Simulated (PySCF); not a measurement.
For rock-salt KCl, PBE in PySCF (GTH pseudopotentials, Gaussian basis) gives:

| Item | Result |
|---|---|
| lattice parameter a | 6.379 Å |
| bulk modulus | 16.2 GPa |
| cohesive energy | 3.13 eV/atom |
| band gap at the measured cell | 5.18 eV |

Task: What does Hartree–Fock in PySCF (GTH pseudopotentials, Gaussian basis) give for the same quantities?

Result: 
- lattice constant a: 6.511 Å (rises by 2.1 %)
- bulk modulus: 15.3 GPa (falls by 5.6 %)
- cohesive energy: 2.64 eV/atom (falls by 0.49 eV/atom)
- band gap at the measured cell: 13.49 eV (increases by 8.31 eV)

For comparison: lattice constant a 6.248 Å (measured, low temperature, zero-point motion not removed; as tabulated in Doll and Stoll (1997), arXiv:cond-mat/9707218); bulk modulus 19.7 GPa (measured, 4 K, zero-point motion not removed; as tabulated in Doll and Stoll (1997), arXiv:cond-mat/9707218); cohesive energy 3.37 ± 0.007 eV/atom (measured, zero-point energy (Debye estimate) added; relative to neutral atoms; as tabulated in Doll and Stoll (1997), arXiv:cond-mat/9707218); band gap 8.5 eV (measured, temperature not stated, not corrected to a static lattice, our sources range from 8.50 to 8.70; as tabulated in Koller et al. (2013), arXiv:1304.4470).

Changes are worked out from the printed values.

Unless a cell is named, each level is at its own relaxed cell (PBE 32.45, Hartree–Fock 34.50 Å³/atom). The measured cell used for the gaps has a = 6.293 Å, not the low-temperature 6.248 Å.

Density-functional gaps are differences of (generalised) Kohn–Sham levels.
